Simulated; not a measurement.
# Al2H2 (triplet): one geometry, many settings

What do other methods and options give for Al2H2 (triplet) at this geometry, and how long do they take?

The runs use an electronic-structure code, Gaussian basis; the settings change from run to run.

22 further runs of the same task are left out: 7 that didn't finish, 15 set aside as unsound or not needed.

## 1. The geometry

The geometry is a PBE0/def2-TZVP stationary point (not a proven minimum).

4 atoms, charge 0, spin multiplicity 3.

Atoms are counted from 1 here; the program's logs count them from 0.

Bond lengths: Al1–Al2 2.300 Å, Al1–H3 1.575 Å, Al2–H4 1.575 Å. Angles: Al2–Al1–H3 180.0°, Al1–Al2–H4 180.0°.

## 2. BCCD(T) on UHF/STO-3G

Contents of in.yaml:

```yaml
crystal:
  periodic: [false, false, false]
  atoms:
    - {symbol: Al, position_ang: [0.000000, 0.000000, 1.150006]}
    - {symbol: Al, position_ang: [0.000000, 0.000000, -1.150006]}
    - {symbol: H, position_ang: [0.000000, 0.000000, 2.724549]}
    - {symbol: H, position_ang: [0.000000, 0.000000, -2.724549]}
basis:
  gaussian: {orbitals: STO-3G}
magnetization: {spin_polarized: true, initial_magnetization: 2}
correlation: {method: bccd_t, electrons: outside_noble_gas}
scf: {lower_state_search: off}
output: {forces: true}
```

On the command line:

```
dft run in.yaml --threads 1 --pin off --events-out ev --progress --plain --max-ram 2393MiB
```

The program printed, shortened:

```text
Functional definition: HF
  name "HF"
  cite "Fock, Z. Phys. 61, 126 (1930) doi:10.1007/BF01340294"
  parent pbe
[...]
211 factors; integrals over basis functions are off by at most 6.5e-5 eV
[...]
mean field -13031.91369503 eV, -478.9139949442 hartree, gradient 1.5e-6 eV, S^2 2.040539; 1 other end points of the search recorded, 0 dependent functions left out
10 core orbitals not correlated: weight in the atoms' cores, before any rotation towards them, 0.999 or more for the frozen orbitals, at most 0.001 for the correlated occupied ones
reference -13031.91369503 eV, -478.9139949442 hartree; 5, 3 occupied and 5, 7 virtual orbitals, 211 factors
second order -1.56788943 eV of doubles, -0.00000000 eV of singles
cycle   1  -2.08223343 eV  change   -5.1e-1 eV  update   9.6e-2
[...]
cycle  17  -2.65271934 eV  change    3.7e-7 eV  update   1.9e-7
perturbative correction -0.05662509 eV, -0.0020809335 hartree
[...]
Total energy: -13034.62303946 eV, -479.0135615152 hartree
Atom 0 at     0.000000     0.000000     1.150006 Å, force     0.000000     0.000000    -2.595307 eV/Å
Atom 1 at     0.000000     0.000000    -1.150006 Å, force     0.000000     0.000000     2.595307 eV/Å
Atom 2 at     0.000000     0.000000     2.724549 Å, force     0.000000     0.000000    -1.273223 eV/Å
Atom 3 at     0.000000     0.000000    -2.724549 Å, force    -0.000000    -0.000000     1.273223 eV/Å
Dipole moment:    -0.000000     0.000000    -0.000000 e Å
Checks for a lower state left out: starts, cluster_reference, orbital_swaps, neighbouring_geometries, increment
```

Wall time 0.45 s (1 thread of Arm Neoverse V1, shared host).

From the report: ⟨S²⟩ of the determinant 2.041 (pure triplet: 2.00); correlation -2.7093 eV; largest double amplitude 0.19.

## 3. CCSD on UHF/cc-pVDZ

Edit in.yaml of step 2 so:

```diff
@@ -8,6 +8,5 @@
 basis:
-  gaussian: {orbitals: STO-3G}
+  gaussian: {orbitals: cc-pVDZ}
 magnetization: {spin_polarized: true, initial_magnetization: 2}
-correlation: {method: bccd_t, electrons: outside_noble_gas}
-scf: {lower_state_search: off}
+correlation: {method: ccsd, electrons: outside_noble_gas}
 output: {forces: true}
```

Same command.

The program printed, shortened:

```text
Functional definition: HF
  name "HF"
  cite "Fock, Z. Phys. 61, 126 (1930) doi:10.1007/BF01340294"
  parent pbe
[...]
448 factors; integrals over basis functions are off by at most 1.0e-3 eV
[...]
mean field -13195.36630607 eV, -484.9207676076 hartree, gradient 2.2e-6 eV, S^2 2.019965; 3 other end points of the search recorded, 0 dependent functions left out
determinant -13195.36630607 eV, -484.9207676076 hartree, with singles and doubles -13198.97978892 eV, -485.0535606529 hartree
determinant -13193.08563193 eV, -484.8369543787 hartree, with singles and doubles -13196.81812969 eV, -484.9741211414 hartree
determinant -13192.90421035 eV, -484.8302872585 hartree, with singles and doubles -13196.43310078 eV, -484.9599715902 hartree
determinant -13192.09348419 eV, -484.8004936217 hartree, with singles and doubles -13196.09143884 eV, -484.9474157455 hartree
10 core orbitals not correlated: weight in the atoms' cores, before any rotation towards them, 1.000 or more for the frozen orbitals, at most 0.000 for the correlated occupied ones
reference -13195.36630607 eV, -484.9207676076 hartree; 5, 3 occupied and 31, 33 virtual orbitals, 448 factors
second order -2.76988025 eV of doubles, -0.00000000 eV of singles
cycle   1  -3.61348132 eV  change    1.5e-6 eV  update   3.6e-4
[...]
cycle   7  -3.61355164 eV  change   -5.0e-7 eV  update   5.3e-7
[...]
Total energy: -13198.97985771 eV, -485.0535631810 hartree
Atom 0 at     0.000000     0.000000     1.150006 Å, force     0.000000    -0.000000     0.287031 eV/Å
Atom 1 at     0.000000     0.000000    -1.150006 Å, force     0.000000    -0.000000    -0.287031 eV/Å
Atom 2 at     0.000000     0.000000     2.724549 Å, force     0.000000    -0.000000     0.045598 eV/Å
Atom 3 at     0.000000     0.000000    -2.724549 Å, force    -0.000000     0.000000    -0.045598 eV/Å
Dipole moment:     0.000000     0.000000    -0.000000 e Å
```

Run time: 2.5 s. Hardware: 1 thread of Arm Neoverse V1, shared host.

From the report: ⟨S²⟩ of the determinant 2.020 (pure triplet: 2.00); correlation -3.6136 eV; T1 0.019; largest double amplitude 0.08.

## 4. CCSD(T) on ROHF/cc-pVDZ

Edit in.yaml of step 3 so:

```diff
@@ -8,5 +8,4 @@
 basis:
-  gaussian: {orbitals: cc-pVDZ}
-magnetization: {spin_polarized: true, initial_magnetization: 2}
-correlation: {method: ccsd, electrons: outside_noble_gas}
-output: {forces: true}
+  gaussian: {orbitals: cc-pVDZ, fitting: {mean_field: def2-universal-jkfit}}
+magnetization: {spin_polarized: false, initial_magnetization: 2}
+correlation: {method: ccsd_t, electrons: outside_noble_gas}
```

Launched as before.

The program printed, shortened:

```text
Functional definition: HF
  name "HF"
  cite "Fock, Z. Phys. 61, 126 (1930) doi:10.1007/BF01340294"
  parent pbe
[...]
292 factors; integrals over basis functions are off by at most 3.7e-1 eV
[...]
mean field -13195.28534311 eV, -484.9177922736 hartree, gradient 1.2e-6 eV, S^2 2.000000; 3 other end points of the search recorded, 0 dependent functions left out
determinant -13195.28534311 eV, -484.9177922736 hartree, with singles and doubles -13198.97661396 eV, -485.0534439755 hartree
determinant -13192.91284155 eV, -484.8306044494 hartree, with singles and doubles -13196.81267363 eV, -484.9739206351 hartree
determinant -13192.71305625 eV, -484.8232624751 hartree, with singles and doubles -13196.42741529 eV, -484.9597626520 hartree
determinant -13191.97412346 eV, -484.7961071960 hartree, with singles and doubles -13196.08524886 eV, -484.9471882676 hartree
10 core orbitals not correlated: weight in the atoms' cores, before any rotation towards them, 1.000 or more for the frozen orbitals, at most 0.000 for the correlated occupied ones
reference -13195.28534311 eV, -484.9177922736 hartree; 5, 3 occupied and 31, 33 virtual orbitals, 292 factors
second order -2.81686595 eV of doubles, -0.03711193 eV of singles
cycle   1  -3.69122958 eV  change    4.1e-5 eV  update   2.4e-4
[...]
cycle   6  -3.69123119 eV  change   -4.6e-6 eV  update   1.9e-6
perturbative correction -0.12456394 eV, -0.0045776402 hartree
Total energy: -13199.10113823 eV, -485.0580201579 hartree
```

Run time: 1.3 s. Hardware: 1 thread of Arm Neoverse V1, shared host.

From the report: correlation -3.8158 eV; T1 0.023; largest double amplitude 0.08.

## 5. MP2 on UHF/STO-3G

Contents of in.yaml:

```yaml
crystal:
  periodic: [false, false, false]
  atoms:
    - {symbol: Al, position_ang: [0.000000, 0.000000, 1.150006]}
    - {symbol: Al, position_ang: [0.000000, 0.000000, -1.150006]}
    - {symbol: H, position_ang: [0.000000, 0.000000, 2.724549]}
    - {symbol: H, position_ang: [0.000000, 0.000000, -2.724549]}
basis:
  gaussian: {orbitals: STO-3G}
magnetization: {spin_polarized: true, initial_magnetization: 2}
correlation: {method: mp2, electrons: outside_noble_gas}
```

Launched as before.

The program printed, shortened:

```text
Functional definition: HF
  name "HF"
  cite "Fock, Z. Phys. 61, 126 (1930) doi:10.1007/BF01340294"
  parent pbe
[...]
211 factors; integrals over basis functions are off by at most 6.5e-5 eV
[...]
mean field -13031.91369503 eV, -478.9139949442 hartree, gradient 1.5e-6 eV, S^2 2.040539; 10 other end points of the search recorded, 0 dependent functions left out
10 core orbitals not correlated: weight in the atoms' cores, before any rotation towards them, 0.999 or more for the frozen orbitals, at most 0.001 for the correlated occupied ones
reference -13031.91369503 eV, -478.9139949442 hartree; 5, 3 occupied and 5, 7 virtual orbitals, 211 factors
second order -1.56788943 eV of doubles, -0.00000000 eV of singles
Total energy: -13033.48158446 eV, -478.9716138178 hartree
```

Run time: 0.39 s. Hardware: 1 thread of Arm Neoverse V1, shared host.

From the report: ⟨S²⟩ of the determinant 2.041 (pure triplet: 2.00).

## 6. NEVPT2(6,5)/6-31G*

Edit in.yaml of step 5 so:

```diff
@@ -8,4 +8,5 @@
 basis:
-  gaussian: {orbitals: STO-3G}
-magnetization: {spin_polarized: true, initial_magnetization: 2}
-correlation: {method: mp2, electrons: outside_noble_gas}
+  gaussian: {orbitals: "6-31G*"}
+magnetization: {spin_polarized: false, initial_magnetization: 2}
+correlation: {method: sc_nevpt2, electrons: valence, active_space: {window: {electrons: 6, orbitals: 5}}}
+output: {forces: true}
```

Launched as before.

The program printed, shortened:

```text
Functional definition: HF
  name "HF"
  cite "Fock, Z. Phys. 61, 126 (1930) doi:10.1007/BF01340294"
  parent pbe
[...]
394 factors; integrals over basis functions are off by at most 1.0e-3 eV
[...]
mean field -13194.34627294 eV, -484.8832820815 hartree, gradient 1.7e-6 eV, S^2 2.000000; 2 other end points of the search recorded, 0 dependent functions left out
reference -13194.34627294 eV, -484.8832820815 hartree; 15, 13 occupied and 27, 29 virtual orbitals, 394 factors
state -13194.77059219 eV, -484.8988755264 hartree
state -13194.77059219 eV, -484.8988755264 hartree; corrected -13196.67184024 eV, -484.9687451034 hartree
[...]
WARN: the results are in doubt because the forces break the atoms' symmetry
Total energy: -13196.67184024 eV, -484.9687451034 hartree
Atom 0 at     0.000000     0.000000     1.150006 Å, force    -0.000000    -0.000000    -0.097471 eV/Å
Atom 1 at     0.000000     0.000000    -1.150006 Å, force     0.000000     0.000000     0.373881 eV/Å
Atom 2 at     0.000000     0.000000     2.724549 Å, force     0.000000    -0.000000     0.029399 eV/Å
Atom 3 at     0.000000     0.000000    -2.724549 Å, force    -0.000000    -0.000000    -0.305809 eV/Å
Dipole moment:     0.000000    -0.000000     0.010643 e Å
In doubt: the forces break the atoms' symmetry
```

Wall time 1.9 s (1 thread of Arm Neoverse V1, shared host).

From the report: 24 determinants; active occupations 2.00, 1.97, 1.00, 1.00, 0.03. Mind the lines of doubt at the end of the log.

## 7. MP2 on UHF/cc-pVDZ

Contents of in.yaml:

```yaml
crystal:
  periodic: [false, false, false]
  atoms:
    - {symbol: Al, position_ang: [0.000000, 0.000000, 1.150006]}
    - {symbol: Al, position_ang: [0.000000, 0.000000, -1.150006]}
    - {symbol: H, position_ang: [0.000000, 0.000000, 2.724549]}
    - {symbol: H, position_ang: [0.000000, 0.000000, -2.724549]}
basis:
  gaussian: {orbitals: cc-pVDZ, fitting: {mean_field: def2-universal-jkfit}}
magnetization: {spin_polarized: true, initial_magnetization: 2}
correlation: {method: mp2, electrons: outside_noble_gas}
accuracy: high
output: {forces: true}
```

The command is unchanged.

The program printed, shortened:

```text
Functional definition: HF
  name "HF"
  cite "Fock, Z. Phys. 61, 126 (1930) doi:10.1007/BF01340294"
  parent pbe
[...]
292 factors; integrals over basis functions are off by at most 3.7e-1 eV
[...]
mean field -13195.36655690 eV, -484.9207768254 hartree, gradient 7.1e-9 eV, S^2 2.019967; 0 other end points of the search recorded, 0 dependent functions left out
10 core orbitals not correlated: weight in the atoms' cores, before any rotation towards them, 1.000 or more for the frozen orbitals, at most 0.000 for the correlated occupied ones
reference -13195.36655690 eV, -484.9207768254 hartree; 5, 3 occupied and 31, 33 virtual orbitals, 292 factors
second order -2.76389058 eV of doubles, -0.00000000 eV of singles
[...]
Total energy: -13198.13044748 eV, -485.0223479309 hartree
Atom 0 at     0.000000     0.000000     1.150006 Å, force     0.000000     0.000000     0.284906 eV/Å
Atom 1 at     0.000000     0.000000    -1.150006 Å, force    -0.000000    -0.000000    -0.284906 eV/Å
Atom 2 at     0.000000     0.000000     2.724549 Å, force    -0.000000    -0.000000    -0.011625 eV/Å
Atom 3 at     0.000000     0.000000    -2.724549 Å, force     0.000000     0.000000     0.011625 eV/Å
Dipole moment:     0.000000     0.000000    -0.000000 e Å
```

Run time: 0.42 s. Hardware: 1 thread of Arm Neoverse V1, shared host.

From the report: ⟨S²⟩ of the determinant 2.020 (pure triplet: 2.00).

## 8. CCSD(T) on ROHF/def2-SVP

Contents of in.yaml:

```yaml
crystal:
  periodic: [false, false, false]
  atoms:
    - {symbol: Al, position_ang: [0.000000, 0.000000, 1.150006]}
    - {symbol: Al, position_ang: [0.000000, 0.000000, -1.150006]}
    - {symbol: H, position_ang: [0.000000, 0.000000, 2.724549]}
    - {symbol: H, position_ang: [0.000000, 0.000000, -2.724549]}
basis:
  gaussian: {orbitals: def2-SVP}
magnetization: {spin_polarized: false, initial_magnetization: 2}
correlation: {method: ccsd_t, electrons: outside_noble_gas}
```

Same command.

The program printed, shortened:

```text
Functional definition: HF
  name "HF"
  cite "Fock, Z. Phys. 61, 126 (1930) doi:10.1007/BF01340294"
  parent pbe
[...]
422 factors; integrals over basis functions are off by at most 1.1e-3 eV
[...]
mean field -13190.90042995 eV, -484.7566496873 hartree, gradient 1.5e-6 eV, S^2 2.000000; 5 other end points of the search recorded, 0 dependent functions left out
[...]
determinant -13190.90042995 eV, -484.7566496873 hartree, with singles and doubles -13194.48846305 eV, -484.8885074717 hartree
determinant -13188.54864636 eV, -484.6702232345 hartree, with singles and doubles -13192.34361280 eV, -484.8096856786 hartree
determinant -13188.38153345 eV, -484.6640819482 hartree, with singles and doubles -13191.95854154 eV, -484.7955345709 hartree
determinant -13187.56130164 eV, -484.6339389852 hartree, with singles and doubles -13191.61140614 eV, -484.7827775803 hartree
10 core orbitals not correlated: weight in the atoms' cores, before any rotation towards them, 1.000 or more for the frozen orbitals, at most 0.000 for the correlated occupied ones
reference -13190.90042995 eV, -484.7566496873 hartree; 5, 3 occupied and 31, 33 virtual orbitals, 422 factors
second order -2.75826176 eV of doubles, -0.03868788 eV of singles
cycle   1  -3.58797601 eV  change    5.7e-5 eV  update   2.4e-4
[...]
cycle   6  -3.58797806 eV  change   -4.3e-6 eV  update   2.0e-6
perturbative correction -0.12087244 eV, -0.0044419804 hartree
Total energy: -13194.60928045 eV, -484.8929474292 hartree
```

Wall time 1.8 s (1 thread of Arm Neoverse V1, shared host).

From the report: correlation -3.7089 eV; T1 0.023; largest double amplitude 0.09.

## 9. CCSD on UHF/cc-pVDZ

Edit in.yaml of step 8 so:

```diff
@@ -8,4 +8,5 @@
 basis:
-  gaussian: {orbitals: def2-SVP}
-magnetization: {spin_polarized: false, initial_magnetization: 2}
-correlation: {method: ccsd_t, electrons: outside_noble_gas}
+  gaussian: {orbitals: cc-pVDZ}
+magnetization: {spin_polarized: true, initial_magnetization: 2}
+correlation: {method: ccsd, electrons: outside_noble_gas, diis_vectors: 4}
+accuracy: high
```

Launched as before.

The program printed, shortened:

```text
Functional definition: HF
  name "HF"
  cite "Fock, Z. Phys. 61, 126 (1930) doi:10.1007/BF01340294"
  parent pbe
[...]
896 factors; integrals over basis functions are off by at most 3.1e-9 eV
[...]
mean field -13195.36634354 eV, -484.9207689844 hartree, gradient 1.2e-8 eV, S^2 2.019964; 3 other end points of the search recorded, 0 dependent functions left out
determinant -13195.36634354 eV, -484.9207689844 hartree, with singles and doubles -13198.97982067 eV, -485.0535618199 hartree
determinant -13193.08567411 eV, -484.8369559290 hartree, with singles and doubles -13196.81817961 eV, -484.9741229762 hartree
determinant -13192.90424370 eV, -484.8302884845 hartree, with singles and doubles -13196.43313233 eV, -484.9599727493 hartree
determinant -13192.09350653 eV, -484.8004944427 hartree, with singles and doubles -13196.07525126 eV, -484.9468208626 hartree
10 core orbitals not correlated: weight in the atoms' cores, before any rotation towards them, 1.000 or more for the frozen orbitals, at most 0.000 for the correlated occupied ones
reference -13195.36634354 eV, -484.9207689844 hartree; 5, 3 occupied and 31, 33 virtual orbitals, 896 factors
second order -2.76990245 eV of doubles, -0.00000000 eV of singles
cycle   1  -3.61347559 eV  change    1.5e-6 eV  update   3.6e-4
[...]
cycle  17  -3.61354497 eV  change  -3.8e-10 eV  update  3.7e-10
Total energy: -13198.97988851 eV, -485.0535643127 hartree
```

Wall time 3.1 s (1 thread of Arm Neoverse V1, shared host).

From the report: ⟨S²⟩ of the determinant 2.020 (pure triplet: 2.00); correlation -3.6135 eV; T1 0.019; largest double amplitude 0.08.

## 10. CCSDT(Q)/B on ROHF/cc-pVDZ

Edit in.yaml of step 9 so:

```diff
@@ -9,4 +9,3 @@
   gaussian: {orbitals: cc-pVDZ}
-magnetization: {spin_polarized: true, initial_magnetization: 2}
-correlation: {method: ccsd, electrons: outside_noble_gas, diis_vectors: 4}
-accuracy: high
+magnetization: {spin_polarized: false, initial_magnetization: 2}
+correlation: {method: ccsdt_q_b, electrons: valence}
```

Same command.

The program printed, shortened:

```text
Functional definition: HF
  name "HF"
  cite "Fock, Z. Phys. 61, 126 (1930) doi:10.1007/BF01340294"
  parent pbe
[...]
838 factors; integrals over basis functions are off by at most 1.2e-7 eV
[...]
mean field -13195.28514635 eV, -484.9177850428 hartree, gradient 1.2e-6 eV, S^2 2.000000; 3 other end points of the search recorded, 0 dependent functions left out
determinant -13195.28514635 eV, -484.9177850428 hartree, with singles and doubles -13198.97778474 eV, -485.0534870007 hartree
determinant -13192.91183790 eV, -484.8305675660 hartree, with singles and doubles -13196.81362437 eV, -484.9739555739 hartree
determinant -13192.71273476 eV, -484.8232506604 hartree, with singles and doubles -13196.42867765 eV, -484.9598090429 hartree
determinant -13191.97306616 eV, -484.7960683408 hartree, with singles and doubles -13196.08644185 eV, -484.9472321094 hartree
10 core orbitals not correlated: weight in the atoms' cores, before any rotation towards them, 1.000 or more for the frozen orbitals, at most 0.000 for the correlated occupied ones
reference -13195.28514635 eV, -484.9177850428 hartree; 5, 3 occupied and 31, 33 virtual orbitals, 838 factors
second order -2.82289892 eV of doubles, -0.03710486 eV of singles
cycle   1  -3.44709853 eV  change   -5.9e-1 eV  update   7.9e-2
[...]
cycle  15  -3.85565798 eV  change    5.7e-7 eV  update   4.2e-7
perturbative correction -0.00669381 eV, -0.0002459931 hartree
Total energy: -13199.14749814 eV, -485.0597238533 hartree
```

It took 12 s on 1 thread of Arm Neoverse V1, shared host.

From the report: correlation -3.8624 eV; T1 0.024; largest double amplitude 0.09.

## 11. The runs in one table

Where basis and cores are those of an earlier UCCSDT(Q)/cc-pVDZ run (-13199.1477 eV), and the state is the same kind, the miss against it is given. † marks a result that the program doubts.

| level | correlated | functions | energy (eV) | from UCCSDT(Q) (meV) | time |
| --- | --- | --- | --- | --- | --- |
| BCCD(T) on UHF/STO-3G | outside noble gas | 20 | -13034.6230 |  | 0.45 s |
| CCSD on UHF/cc-pVDZ | outside noble gas | 46 | -13198.9799 | 167.9 | 2.5 s |
| CCSD(T) on ROHF/cc-pVDZ | outside noble gas | 46 | -13199.1011 | 46.6 | 1.3 s |
| MP2 on UHF/STO-3G | outside noble gas | 20 | -13033.4816 |  | 0.39 s |
| NEVPT2(6,5)/6-31G* † | valence | 42 | -13196.6718 |  | 1.9 s |
| MP2 on UHF/cc-pVDZ | outside noble gas | 46 | -13198.1304 | 1017.3 | 0.42 s |
| CCSD(T) on ROHF/def2-SVP | outside noble gas | 46 | -13194.6093 |  | 1.8 s |
| CCSD on UHF/cc-pVDZ | outside noble gas | 46 | -13198.9799 | 167.8 | 3.1 s |
| CCSDT(Q)/B on ROHF/cc-pVDZ | valence | 46 | -13199.1475 | 0.2 | 12 s |

## 12. What came out

| quantity | value |
| --- | --- |
| runs | 9 |
| quickest | MP2 on UHF/STO-3G, 0.39 s |
| slowest | CCSDT(Q)/B on ROHF/cc-pVDZ, 12 s |

In words: Total energies in different bases, with other cores or another treatment of relativity can't be set against each other. CCSDT(Q)/B on ROHF/cc-pVDZ took 30 times as long as MP2 on UHF/STO-3G; the jobs differ in more than the method. Among the correlated runs with a miss given, it spans +0 to +1017 meV.
